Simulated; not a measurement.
# CH₃+ (triplet): inputs that go wrong at scale of all distances = 2.008

3 inputs are run for CH₃+ (triplet) as typed; the log has to tell whether the result can be used and what must change.

Method: the settings change from run to run; program: unnamed code, Gaussian basis.

11 further runs of the same task are left out: 9 that didn't finish, 2 set aside as unsound or not needed. Runs told in other sessions of the task aren't counted.

### Step 1. The system

The geometry derives from a PBE0/def2-TZVP stationary point (not a proven minimum). All distances are scaled together.

4 atoms, charge 1, spin multiplicity 3.

Atoms are counted from 1 here; the program's logs count them from 0.

No contacts short enough for the rule that draws bonds.

Coordinates:

```xyz
4
CH3
C     0.00000    0.00000    0.11001
H     0.00000    1.37239   -1.79767
H     0.00000    0.00000    2.28449
H     0.00000   -1.37239   -1.79767
```

### Step 2. Input 1

Input file in.yaml:

```yaml
crystal:
  periodic: [false, false, false]
  atoms:
    - {symbol: C, position_ang: [0.000000, 0.000000, 0.110006]}
    - {symbol: H, position_ang: [0.000000, 1.372386, -1.797665]}
    - {symbol: H, position_ang: [0.000000, 0.000000, 2.284493]}
    - {symbol: H, position_ang: [0.000000, -1.372386, -1.797665]}
basis:
  gaussian: {orbitals: cc-pVDZ}
total_charge: 1
magnetization: {spin_polarized: false, initial_magnetization: 2}
hamiltonian: {pseudopotentials: {relativity: scalar}}
correlation: {method: fic_mrcisd_q, electrons: valence, active_space: {window: {electrons: 4, orbitals: 3}, states: [{multiplicity: 3, weights: [1, 0.5, 1, 1]}], root: 1}}
accuracy: high
```

Started as:

```console
> dft run in.yaml --threads 1 --pin off --events-out ev --progress --plain --max-ram 2393MiB
```

Standard output:

```text
Functional definition: HF
  name "HF"
  cite "Fock, Z. Phys. 61, 126 (1930) doi:10.1007/BF01340294"
  parent pbe
  exchange = exact_x
  correlation = 0
535 factors; integrals over basis functions are off by at most 5.8e-9 eV
mean field evaluation 1: about -1049.1534 eV, gradient 2.4e1 eV
mean field evaluation 2: about -1049.1536 eV, gradient 2.4e1 eV
mean field evaluation 4: about -1052.4598 eV, gradient 1.1e1 eV
mean field evaluation 8: about -1053.0051 eV, gradient 3.0e0 eV
mean field evaluation 16: about -1054.5820 eV, gradient 3.0e-4 eV
mean field evaluation 32: about -1053.0006 eV, gradient 3.8e-8 eV
mean field evaluation 64: about -1052.6403 eV, gradient 3.0e-1 eV
mean field evaluation 96: about -1053.7570 eV, gradient 1.9e-1 eV
mean field evaluation 128: about -1053.2394 eV, gradient 2.5e-1 eV
mean field evaluation 160: about -1053.0006 eV, gradient 3.9e-6 eV
mean field -1054.58198429 eV, -38.7551731014 hartree, gradient 2.2e-8 eV, S^2 2.000000; 11 other end points of the search recorded, 0 dependent functions left out
reference -1054.58198429 eV, -38.7551731014 hartree; 5, 3 occupied and 24, 26 virtual orbitals, 535 factors
Error: 4 states are sought, and the space of determinants holds 3 states of this symmetry and spin
```

Run time: 0.51 s. Hardware: 1 thread of Arm Neoverse V1, shared host.

Diagnosis: The run stopped with an error. It says: «4 states are sought, and the space of determinants holds 3 states of this symmetry and spin». Cure: ask for fewer states or enlarge the space.

### Step 3. Input 2

Input file in.yaml:

```yaml
crystal:
  periodic: [false, false, false]
  atoms:
    - {symbol: C, position_ang: [0.000000, 0.000000, 0.110006]}
    - {symbol: H, position_ang: [0.000000, 1.372386, -1.797665]}
    - {symbol: H, position_ang: [0.000000, 0.000000, 2.284493]}
    - {symbol: H, position_ang: [0.000000, -1.372386, -1.797665]}
basis:
  gaussian: {orbitals: cc-pVDZ}
total_charge: 1
magnetization: {spin_polarized: false, initial_magnetization: 2}
correlation: {method: sc_nevpt2, electrons: all}
```

The command is unchanged.

Standard output:

```text
Error: this correlation method needs an active space: name one as the reference
```

Run time: 0.03 s. Hardware: 1 thread of Arm Neoverse V1, shared host.

Diagnosis: The run was refused. This method needs an active space and has none. Fix: add an active_space block.

### Step 4. Input 3

Input file in.yaml:

```yaml
crystal:
  periodic: [false, false, false]
  atoms:
    - {symbol: C, position_ang: [0.000000, 0.000000, 0.110006]}
    - {symbol: H, position_ang: [0.000000, 1.372386, -1.797665]}
    - {symbol: H, position_ang: [0.000000, 0.000000, 2.284493]}
    - {symbol: H, position_ang: [0.000000, -1.372386, -1.797665]}
basis:
  gaussian: {orbitals: STO-3G}
total_charge: 1
magnetization: {spin_polarized: false, initial_magnetization: 2}
correlation: {method: fic_mrcisd_q, electrons: outside_noble_gas, active_space: {window: {electrons: 4, orbitals: 4}, states: [{multiplicity: 3, weights: [1, 1]}], root: 5}}
scf: {lower_state_search: full}
```

Launched as before.

Standard output:

```text
Error: the active space averages no state 5, counted from zero
```

Run time: 0.03 s. Hardware: 1 thread of Arm Neoverse V1, shared host.

Diagnosis: The run was refused. The root asked for lies beyond the states averaged. To mend it, average more states or name a lower root.

### Step 5. Summary

| input | level | ended | cause | time |
| --- | --- | --- | --- | --- |
| 1 | MRCISD+Q(4,3)/cc-pVDZ | stopped by an error | 4 states are sought, and the space of determinants holds 3 states of this symmetry and spin | 0.51 s |
| 2 | 'sc_nevpt2'/cc-pVDZ | refused | this method needs an active space and has none | 0.03 s |
| 3 | MRCISD+Q(4,4)/STO-3G | refused | the root asked for lies beyond the states averaged | 0.03 s |

1 stopped by an error, 2 refused.
